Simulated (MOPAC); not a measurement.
# AM1 run of C2H5N (aziridine)

Aim: a geometry optimisation of C2H5N (aziridine). 

The calculation is run with MOPAC 23.2.5.

3 further runs of the same task are left out: 3 set aside as unsound or not needed.

**Experimental background.**

From CRC Handbook of Chemistry and Physics, for the gas at 298.15 K: heat of formation 30.2 kcal/mol.

The runs below are set against these values where they give the same quantity.

## Step 1: The molecule

C2H5N has 8 atoms, charge 0, and is taken as a singlet. SMILES: `C1CN1`. All atoms were displaced at random from a relaxed shape. The run starts from this shape.

Bond lengths: C1–C2 1.494 Å, C1–N3 1.467 Å, C2–N3 1.464 Å, C1–H4 1.062 Å, C1–H5 1.107 Å, C2–H6 1.079 Å, C2–H7 1.077 Å, N3–H8 1.003 Å. Some angles: C1–C2–N3 59.5°, C2–C1–N3 59.2°, C1–N3–C2 61.3°, C1–C2–H6 119.1°, C1–C2–H7 117.6°, N3–C2–H6 113.6°, N3–C2–H7 117.7°, C2–C1–H4 119.1°, C2–C1–H5 117.2°, N3–C1–H4 120.2°.

## Step 2: A structure relaxation at AM1

input.mop reads:

```
GNORM=0.01 CYCLES=300 GRADIENTS BONDS SINGLET DISP AM1 AUX(PRECISION=9) THREADS=1
AM1 optimise

C     -0.449014 +1     0.355369 +1    -0.539246 +1
C      0.720379 +1     0.043950 +1     0.337034 +1
N     -0.624020 +1    -0.403296 +1     0.704046 +1
H     -0.535067 +1    -0.132291 +1    -1.479167 +1
H     -0.842113 +1     1.389980 +1    -0.510301 +1
H      1.111111 +1     0.813856 +1     0.984993 +1
H      1.417749 +1    -0.699651 +1    -0.008826 +1
H     -0.804958 +1    -1.376914 +1     0.544515 +1
```

On the command line:

```console
$ mopac input.mop
```

input.out:

```text
MOPAC v23.2.5
AM1 CALCULATION RESULTS
[...]
 *  GNORM      - EXIT WHEN GRADIENT NORM DROPS BELOW 0.010
[...]
           Empirical Formula: C2 H5 N  =     8 atoms
      MOLECULAR POINT GROUP   :   Cs
[...]
 CYCLE:     1 TIME:   0.008 TIME LEFT:  2.00D  GRAD.:    79.369 HEAT:  35.60734
[...]
 CYCLE:    32 TIME:   0.000 TIME LEFT:  2.00D  GRAD.:     0.020 HEAT:  33.09126
[...]
     SCF FIELD WAS ACHIEVED
[...]
                              SUM =         33.09126 KCAL/MOL = FINAL HEAT OF FORMATION
          TOTAL ENERGY            =       -530.60440 EV
          ELECTRONIC ENERGY       =      -1506.48990 EV
          CORE-CORE REPULSION     =        975.88550 EV
          COSMO AREA              =         82.48 SQUARE ANGSTROMS
          COSMO VOLUME            =         64.78 CUBIC ANGSTROMS
          GRADIENT NORM           =          0.01982          =       0.00701 PER ATOM
          IONIZATION POTENTIAL    =         10.311622 EV
          HOMO LUMO ENERGIES (EV) =        -10.312  3.089
          NO. OF FILLED LEVELS    =          9
          MOLECULAR WEIGHT        =         43.0682         POINT GROUP:  Cs
[...]
                             CARTESIAN COORDINATES
   1    C       -0.449910429     0.362773211    -0.533652520
   2    C        0.716749007     0.033924172     0.342228952
   3    N       -0.627494799    -0.396061398     0.694617139
   4    H       -0.549087138    -0.127771019    -1.523982194
   5    H       -0.897240196     1.377991488    -0.529778517
   6    H        1.158799910     0.798696031     1.013507589
   7    H        1.474851831    -0.698485732    -0.004319623
   8    H       -0.812023282    -1.373370295     0.573693651
           Empirical Formula: C2 H5 N  =     8 atoms
      MOLECULAR POINT GROUP   :   Cs
[...]
              NET ATOMIC CHARGES AND DIPOLE CONTRIBUTIONS
  ATOM NO.   TYPE          CHARGE      No. of ELECS.   s-Pop       p-Pop
    1          C          -0.187589        4.1876     1.23379     2.95380
    2          C          -0.187595        4.1876     1.23380     2.95379
    3          N          -0.231552        5.2316     1.69026     3.54129
    4          H           0.101724        0.8983     0.89828
    5          H           0.129571        0.8704     0.87043
    6          H           0.129578        0.8704     0.87042
    7          H           0.101727        0.8983     0.89827
    8          H           0.144136        0.8559     0.85586
 DIPOLE           X         Y         Z       TOTAL
 POINT-CHG.     0.510     0.083    -0.649     0.830
 HYBRID         0.346    -0.730    -0.735     1.092
 SUM            0.857    -0.647    -1.384     1.751
[...]
 * JOB ENDED NORMALLY *
[...]
```

It took 0.12 s on 1 thread of AMD EPYC 7R43 (Zen 3), shared host.

Step by step:

```tsv
step	energy from the first frame kept (eV)	largest force (eV/Å)
0	0.0000	1.8821
2	-0.0647	1.3834
4	-0.0921	0.8605
6	-0.1028	0.4715
8	-0.1076	0.0833
10	-0.1085	0.0985
12	-0.1089	0.0573
14	-0.1090	0.0203
16	-0.1091	0.0134
18	-0.1091	0.0044
20	-0.1091	0.0036
22	-0.1091	0.0007
24	-0.1091	0.0004
26	-0.1091	0.0005
28	-0.1091	0.0005
30	-0.1091	0.0005
31	-0.1091	0.0005
```

After the run. Bond lengths: C1–C2 1.495 Å, C1–N3 1.455 Å, C2–N3 1.455 Å, C1–H4 1.110 Å, C1–H5 1.109 Å, C2–H6 1.109 Å, C2–H7 1.110 Å, N3–H8 1.002 Å. Some angles: C1–C2–N3 59.1°, C2–C1–N3 59.1°, C1–N3–C2 61.9°, C1–C2–H6 120.9°, C1–C2–H7 119.7°, N3–C2–H6 115.2°, N3–C2–H7 120.8°, C2–C1–H4 119.7°, C2–C1–H5 120.9°, N3–C1–H4 120.8°.

## Step 3: Outcome

At AM1:

| quantity | value |
| --- | --- |
| total energy at the end | -19.49935 Eh |
| dipole moment | 1.75 D |
| HOMO energy | -10.31 eV |
| LUMO energy | 3.09 eV |
| HOMO–LUMO gap | 13.40 eV |
| heat of formation | 33.1 kcal/mol |

What this shows: At the final geometry: Bond lengths: C1–C2 1.495 Å, C1–N3 1.455 Å, C2–N3 1.455 Å, C1–H4 1.110 Å, C1–H5 1.109 Å, C2–H6 1.109 Å, C2–H7 1.110 Å, N3–H8 1.002 Å. Some angles: C1–C2–N3 59.1°, C2–C1–N3 59.1°, C1–N3–C2 61.9°, C1–C2–H6 120.9°, C1–C2–H7 119.7°, N3–C2–H6 115.2°, N3–C2–H7 120.8°, C2–C1–H4 119.7°, C2–C1–H5 120.9°, N3–C1–H4 120.8°. The optimisation took 31 steps and changed the energy by -0.109 eV. The measured heat of formation at 298 K is 30.2 kcal/mol (CRC Handbook of Chemistry and Physics); the method is off by +2.9 kcal/mol.
